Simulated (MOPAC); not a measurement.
Job for MOPAC: PM7 on C2H8O2 (a complex).

```
PM7 1SCF PRECISE CHARGE=0 THREADS=1
C2H8O2

C      0.67965386 1     0.15442824 1    -0.06062472 1
O     -0.51370295 1     0.21170296 1     0.72398516 1
H      1.01781459 1    -0.87471143 1    -0.20691514 1
H      1.44326810 1     0.69474244 1     0.49463225 1
H      0.53995054 1     0.63631019 1    -1.03192095 1
H     -1.21288817 1    -0.27053569 1     0.27076375 1
C      0.48912378 1     0.17789986 1     4.15912212 1
O      0.38792897 1    -0.85802879 1     3.20127397 1
H      1.08770329 1     1.02339449 1     3.79746460 1
H      0.98302131 1    -0.23517017 1     5.03906794 1
H     -0.49285083 1     0.55859663 1     4.46533988 1
H     -0.03730701 1    -0.49995815 1     2.40551307 1
```

Output:

```
*******************************************************************************
 **                                                                           **
 **                              MOPAC v23.2.5                                **
 **                                                                           **
 *******************************************************************************
 ** MOPAC's Digital Object Identifier: https://doi.org/10.5281/zenodo.6511958 **
 **                                                                           **
 ** Please cite the open-source release paper for use of this MOPAC version:  **
 ** J. E. Moussa and J. J. P. Stewart (2026)                                  **
 ** MOPAC: An open-source semiempirical molecular orbital program             **
 ** J. Open Source Softw., 11(119), 8025, https://doi.org/10.21105/joss.08025 **
 *******************************************************************************

                              PM7 CALCULATION RESULTS

 *******************************************************************************
 *  PM7        - The PM7 Hamiltonian to be used
 *
 *
 *
 *                 CHARGE ON SYSTEM = 0
 *
 *
 *
 *  PRECISE    - TIGHTER CRITERIA TO BE USED
 *  1SCF       - DO 1 SCF AND THEN STOP
 *  THREADS=1  - MULTI-THREADING NOT USED
 *  T=         - A TIME OF 172800.0 SECONDS REQUESTED
 *  DUMP=N     - RESTART FILE WRITTEN EVERY 7200.0 SECONDS REQUESTED
 *******************************************************************************
PM7 1SCF PRECISE CHARGE=0 THREADS=1
 C2H8O2

   ATOM   CHEMICAL          X               Y               Z
  NUMBER   SYMBOL      (ANGSTROMS)     (ANGSTROMS)     (ANGSTROMS)

     1       C          0.67965386  *   0.15442824  *  -0.06062472  *
     2       O         -0.51370295  *   0.21170296  *   0.72398516  *
     3       H          1.01781459  *  -0.87471143  *  -0.20691514  *
     4       H          1.44326810  *   0.69474244  *   0.49463225  *
     5       H          0.53995054  *   0.63631019  *  -1.03192095  *
     6       H         -1.21288817  *  -0.27053569  *   0.27076375  *
     7       C          0.48912378  *   0.17789986  *   4.15912212  *
     8       O          0.38792897  *  -0.85802879  *   3.20127397  *
     9       H          1.08770329  *   1.02339449  *   3.79746460  *
    10       H          0.98302131  *  -0.23517017  *   5.03906794  *
    11       H         -0.49285083  *   0.55859663  *   4.46533988  *
    12       H         -0.03730701  *  -0.49995815  *   2.40551307  *



          CARTESIAN COORDINATES

    NO.       ATOM           X           Y           Z

     1         C          0.6797      0.1544     -0.0606
     2         O         -0.5137      0.2117      0.7240
     3         H          1.0178     -0.8747     -0.2069
     4         H          1.4433      0.6947      0.4946
     5         H          0.5400      0.6363     -1.0319
     6         H         -1.2129     -0.2705      0.2708
     7         C          0.4891      0.1779      4.1591
     8         O          0.3879     -0.8580      3.2013
     9         H          1.0877      1.0234      3.7975
    10         H          0.9830     -0.2352      5.0391
    11         H         -0.4929      0.5586      4.4653
    12         H         -0.0373     -0.5000      2.4055

 General Reference for PM7:
 "Optimization of Parameters for Semiempirical Methods VI: More Modifications to the
 NDDO Approximations and Re-optimization of Parameters", J. J. P. Stewart, J. Mol. Mod., 1:32, 19 (2013)
 https://link.springer.com/article/10.1007/s00894-012-1667-x

           Empirical Formula: C2 H8 O2  =    12 atoms



      MOLECULAR POINT GROUP   :   C1


      RHF CALCULATION, NO. OF DOUBLY OCCUPIED LEVELS = 14


 -------------------------------------------------------------------------------
 PM7 1SCF PRECISE CHARGE=0 THREADS=1
 C2H8O2



     1SCF WAS SPECIFIED, SO BFGS WAS NOT USED
     SCF FIELD WAS ACHIEVED


                              PM7 CALCULATION
                                                       MOPAC v23.2.5 Linux




          FINAL HEAT OF FORMATION =       -101.53521 KCAL/MOL =    -424.82333 KJ/MOL


          COSMO AREA              =        118.02 SQUARE ANGSTROMS
          COSMO VOLUME            =         98.13 CUBIC ANGSTROMS

          IONIZATION POTENTIAL    =         10.222990 EV
          HOMO LUMO ENERGIES (EV) =        -10.223  2.413
          NO. OF FILLED LEVELS    =         14
          MOLECULAR WEIGHT        =         64.0840         POINT GROUP:  C1

          MOLECULAR DIMENSIONS (Angstroms)

            Atom       Atom       Distance
            H    10    H     5     6.14920
            H     6    H     4     2.82154
            H    11    H     3     2.58969


          SCF CALCULATIONS        =          1





   ATOM   CHEMICAL          X               Y               Z
  NUMBER   SYMBOL      (ANGSTROMS)     (ANGSTROMS)     (ANGSTROMS)

     1       C          0.67965386  *   0.15442824  *  -0.06062472  *
     2       O         -0.51370295  *   0.21170296  *   0.72398516  *
     3       H          1.01781459  *  -0.87471143  *  -0.20691514  *
     4       H          1.44326810  *   0.69474244  *   0.49463225  *
     5       H          0.53995054  *   0.63631019  *  -1.03192095  *
     6       H         -1.21288817  *  -0.27053569  *   0.27076375  *
     7       C          0.48912378  *   0.17789986  *   4.15912212  *
     8       O          0.38792897  *  -0.85802879  *   3.20127397  *
     9       H          1.08770329  *   1.02339449  *   3.79746460  *
    10       H          0.98302131  *  -0.23517017  *   5.03906794  *
    11       H         -0.49285083  *   0.55859663  *   4.46533988  *
    12       H         -0.03730701  *  -0.49995815  *   2.40551307  *

                             CARTESIAN COORDINATES

   1    C        0.679653860     0.154428240    -0.060624720
   2    O       -0.513702950     0.211702960     0.723985160
   3    H        1.017814590    -0.874711430    -0.206915140
   4    H        1.443268100     0.694742440     0.494632250
   5    H        0.539950540     0.636310190    -1.031920950
   6    H       -1.212888170    -0.270535690     0.270763750
   7    C        0.489123780     0.177899860     4.159122120
   8    O        0.387928970    -0.858028790     3.201273970
   9    H        1.087703290     1.023394490     3.797464600
  10    H        0.983021310    -0.235170170     5.039067940
  11    H       -0.492850830     0.558596630     4.465339880
  12    H       -0.037307010    -0.499958150     2.405513070


           Empirical Formula: C2 H8 O2  =    12 atoms



      MOLECULAR POINT GROUP   :   C1


                  EIGENVALUES
 -29.78435 -28.75360 -24.47303 -23.71932 -17.74156 -16.96065 -15.30207 -15.07056
 -14.63938 -14.33406 -12.78357 -11.95376 -11.10503 -10.22299   2.41329   3.55006
   5.08468   5.22334   5.61746   5.74028   5.77170   6.05005   6.41869   6.97649


              NET ATOMIC CHARGES AND DIPOLE CONTRIBUTIONS

  ATOM NO.   TYPE          CHARGE      No. of ELECS.   s-Pop       p-Pop
    1          C          -0.158224        4.1582     1.07451     3.08372
    2          O          -0.540619        6.5406     1.84753     4.69309
    3          H           0.125606        0.8744     0.87439
    4          H           0.146421        0.8536     0.85358
    5          H           0.122379        0.8776     0.87762
    6          H           0.315113        0.6849     0.68489
    7          C          -0.155493        4.1555     1.06843     3.08706
    8          O          -0.544715        6.5447     1.84985     4.69486
    9          H           0.110544        0.8895     0.88946
   10          H           0.135223        0.8648     0.86478
   11          H           0.113366        0.8866     0.88663
   12          H           0.330396        0.6696     0.66960
 DIPOLE           X         Y         Z       TOTAL
 POINT-CHG.     0.436     1.272    -1.751     2.208
 HYBRID        -0.478    -0.139    -0.345     0.606
 SUM           -0.042     1.133    -2.096     2.383


          ATOMIC ORBITAL ELECTRON POPULATIONS

     Atom    s        px        py        pz
    1  C   1.07451   0.89023   1.14480   1.04869
    2  O   1.84753   1.33179   1.81672   1.54459
    3  H   0.87439
    4  H   0.85358
    5  H   0.87762
    6  H   0.68489
    7  C   1.06843   1.13018   0.97199   0.98490
    8  O   1.84985   1.87536   1.41859   1.40091
    9  H   0.88946
   10  H   0.86478
   11  H   0.88663
   12  H   0.66960

 **********************
 *                    *
 * JOB ENDED NORMALLY *
 *                    *
 **********************




 == MOPAC DONE ==
```

The run finished.

Cost: around 0.03 core-seconds (rough).
